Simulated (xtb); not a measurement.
xtb input (GFN1-xTB):

```bash
xtb mol.xyz --gfn 1 --sp --chrg 0 --uhf 2
```
mol.xyz:
```
4

B      0.58796144     0.28727838     0.11862470
Cl     1.39300782    -0.91100787    -0.88783579
Cl    -0.61998965    -0.34876974     1.46410158
Cl    -0.94594800     1.17528397    -0.61115541
```

Output:

```
-----------------------------------------------------------
     |                   =====================                   |
     |                           x T B                           |
     |                   =====================                   |
     |                         S. Grimme                         |
     |          Mulliken Center for Theoretical Chemistry        |
     |                    University of Bonn                     |
      -----------------------------------------------------------

   xtb is free software: you can redistribute it and/or modify it under
   the terms of the GNU Lesser General Public License as published by
   the Free Software Foundation, either version 3 of the License, or
   (at your option) any later version.

   xtb is distributed in the hope that it will be useful,
   but WITHOUT ANY WARRANTY; without even the implied warranty of
   MERCHANTABILITY or FITNESS FOR A PARTICULAR PURPOSE.  See the
   GNU Lesser General Public License for more details.

   Cite this work as:
   * C. Bannwarth, E. Caldeweyher, S. Ehlert, A. Hansen, P. Pracht,
     J. Seibert, S. Spicher, S. Grimme, WIREs Comput. Mol. Sci., 2020, 11,
     e01493. DOI: 10.1002/wcms.1493

   for GFN2-xTB:
   * C. Bannwarth, S. Ehlert and S. Grimme., J. Chem. Theory Comput., 2019,
     15, 1652-1671. DOI: 10.1021/acs.jctc.8b01176
   for GFN1-xTB:
   * S. Grimme, C. Bannwarth, P. Shushkov, J. Chem. Theory Comput., 2017,
     13, 1989-2009. DOI: 10.1021/acs.jctc.7b00118
   for GFN0-xTB:
   * P. Pracht, E. Caldeweyher, S. Ehlert, S. Grimme, ChemRxiv, 2019, preprint.
     DOI: 10.26434/chemrxiv.8326202.v1
   for GFN-FF:
   * S. Spicher and S. Grimme, Angew. Chem. Int. Ed., 2020, 59, 15665-15673.
     DOI: 10.1002/anie.202004239

   for ALPB and GBSA implicit solvation:
   * S. Ehlert, M. Stahn, S. Spicher, S. Grimme, J. Chem. Theory Comput.,
     2021, 17, 4250-4261. DOI: 10.1021/acs.jctc.1c00471

   for ddCOSMO and CPCM-X implicit solvation:
   * M. Stahn, S. Ehlert, S. Grimme, J. Phys. Chem. A,
     2023, XX, XXXX-XXXX. DOI: 10.1021/acs.jpca.3c04382

   for DFT-D4:
   * E. Caldeweyher, C. Bannwarth and S. Grimme, J. Chem. Phys., 2017,
     147, 034112. DOI: 10.1063/1.4993215
   * E. Caldeweyher, S. Ehlert, A. Hansen, H. Neugebauer, S. Spicher,
     C. Bannwarth and S. Grimme, J. Chem. Phys., 2019, 150, 154122.
     DOI: 10.1063/1.5090222
   * E. Caldeweyher, J.-M. Mewes, S. Ehlert and S. Grimme, Phys. Chem. Chem. Phys.
     2020, 22, 8499-8512. DOI: 10.1039/D0CP00502A

   for sTDA-xTB:
   * S. Grimme and C. Bannwarth, J. Chem. Phys., 2016, 145, 054103.
     DOI: 10.1063/1.4959605

   in the mass-spec context:
   * V. Asgeirsson, C. Bauer and S. Grimme, Chem. Sci., 2017, 8, 4879.
[...]
        18                         -0.0613884              -1.6705
       ...                                ...                  ...
        31                          0.3236024               8.8057
      -------------------------------------------------------------
                  HL-Gap            0.1616256 Eh            4.3981 eV
             Fermi-level           -0.3462109 Eh           -9.4209 eV

 transition dipole moment (au) for excitation:          12          13
     X       Y       Z
  -0.0124   0.0581  -0.0791  total (au/Debye):    0.099   0.252
 dE (eV)             :    3.006
 oscillator strength :  0.10203E-02

 SCC (total)                   0 d,  0 h,  0 min,  0.018 sec
 SCC setup                      ...        0 min,  0.000 sec (  0.914%)
 Dispersion                     ...        0 min,  0.000 sec (  0.370%)
 classical contributions        ...        0 min,  0.000 sec (  0.446%)
 integral evaluation            ...        0 min,  0.003 sec ( 17.493%)
 iterations                     ...        0 min,  0.004 sec ( 22.331%)
 molecular gradient             ...        0 min,  0.004 sec ( 24.344%)
 printout                       ...        0 min,  0.006 sec ( 33.916%)

         :::::::::::::::::::::::::::::::::::::::::::::::::::::
         ::                     SUMMARY                     ::
         :::::::::::::::::::::::::::::::::::::::::::::::::::::
         :: total energy             -14.098163551817 Eh    ::
         :: gradient norm              0.018022639677 Eh/a0 ::
         :: HOMO-LUMO gap              4.398056268025 eV    ::
         ::.................................................::
         :: SCC energy               -14.117066540879 Eh    ::
         :: -> electrostatic           0.003522231135 Eh    ::
         :: repulsion energy           0.020594202169 Eh    ::
         :: dispersion energy         -0.001691213107 Eh    ::
         :: halogen bond corr.         0.000000000000 Eh    ::
         :: add. restraining           0.000000000000 Eh    ::
         :: total charge               0.000000000934 e     ::
         :::::::::::::::::::::::::::::::::::::::::::::::::::::

           -------------------------------------------------
          |                Property Printout                |
           -------------------------------------------------

    * Orbital Energies and Occupations

         #    Occupation            Energy/Eh            Energy/eV
      -------------------------------------------------------------
         1        2.0000           -0.9328166             -25.3832
         2        2.0000           -0.9250433             -25.1717
         3        2.0000           -0.9032951             -24.5799
         4        2.0000           -0.5906505             -16.0724
         5        2.0000           -0.5313860             -14.4597
         6        2.0000           -0.5184518             -14.1078
         7        2.0000           -0.5103729             -13.8880
         8        2.0000           -0.4945227             -13.4566
         9        2.0000           -0.4769009             -12.9771
        10        2.0000           -0.4682776             -12.7425
        11        2.0000           -0.4618700             -12.5681
        12        1.0000           -0.4351787             -11.8418
        13        1.0000           -0.3247109              -8.8358 (HOMO)
        14                         -0.1630853              -4.4378 (LUMO)
Note: The following floating-point exceptions are signalling: IEEE_UNDERFLOW_FLAG IEEE_DENORMAL
normal termination of xtb
        15                         -0.1610831              -4.3833
        16                         -0.1048675              -2.8536
        17                         -0.0639375              -1.7398
        18                         -0.0613884              -1.6705
        19                         -0.0595654              -1.6209
        20                         -0.0569807              -1.5505
        21                         -0.0566171              -1.5406
        22                         -0.0525031              -1.4287
        23                         -0.0455495              -1.2395
        24                         -0.0366785              -0.9981
       ...                                ...                  ...
        31                          0.3236024               8.8057
      -------------------------------------------------------------
                  HL-Gap            0.1616256 Eh            4.3981 eV
             Fermi-level           -0.3462109 Eh           -9.4209 eV

  Mulliken/CM5 charges         n(s)   n(p)   n(d)
     1B     0.21666  0.04827   1.148  1.635  0.000
     2Cl   -0.19523 -0.12377   1.930  5.259  0.007
     3Cl   -0.01071  0.03775   1.963  5.032  0.015
     4Cl   -0.01071  0.03775   1.963  5.032  0.015

Wiberg/Mayer (AO) data.
largest (>0.10) Wiberg bond orders for each atom

 ---------------------------------------------------------------------------
     #   Z sym  total        # sym  WBO       # sym  WBO       # sym  WBO
 ---------------------------------------------------------------------------
     1   5 B    2.663 --     2 Cl   1.127     3 Cl   0.768     4 Cl   0.768
     2  17 Cl   1.231 --     1 B    1.127
     3  17 Cl   1.264 --     1 B    0.768     4 Cl   0.444
     4  17 Cl   1.264 --     1 B    0.768     3 Cl   0.444
 ---------------------------------------------------------------------------

Topologies differ in total number of bonds
Writing topology from bond orders to xtbtopo.mol

 dipole moment from electron density (au)
     X       Y       Z
  -0.4156   0.3148   0.2964  total (Debye):    1.524

           -------------------------------------------------
          | TOTAL ENERGY              -14.098163551817 Eh   |
          | GRADIENT NORM               0.018022639677 Eh/α |
          | HOMO-LUMO GAP               4.398056268025 eV   |
           -------------------------------------------------

------------------------------------------------------------------------
------------------------------------------------------------------------
 total:
 SCF:
```
